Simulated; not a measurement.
For rock-salt YN, PBEsol (plane waves, PAW) gives:

lattice constant a: 4.856 Å
bulk modulus: 171 GPa
band gap at the measured cell: 0.10 eV

### Question
What does B3LYP (VWN-RPA form) (plane waves, PAW) give for the same quantities?

### Answer

- lattice constant a: 4.924 Å (goes up by 1.4 %)
- bulk modulus: 164 GPa (shrinks by 4.1 %)
- band gap at the measured cell: 1.56 eV (increases by 1.46 eV)

For comparison: lattice constant a 4.877 Å (measured, temperature not stated, not corrected to a static lattice; as tabulated in Soto et al. (2007), arXiv:cond-mat/0703568).

Changes are worked out from the printed values.

Unless a cell is named, each level is at its own relaxed cell (PBEsol 14.32, B3LYP (VWN-RPA form) 14.92 Å³/atom).

Spin–orbit coupling is included only where a level's name says +SOC; with heavier elements it mostly lowers gaps and can invert bands. Density-functional gaps are differences of (generalised) Kohn–Sham levels.

The program's density-functional and Hartree–Fock values are scalar-relativistic unless marked +SOC, with PAW data made under PBE.
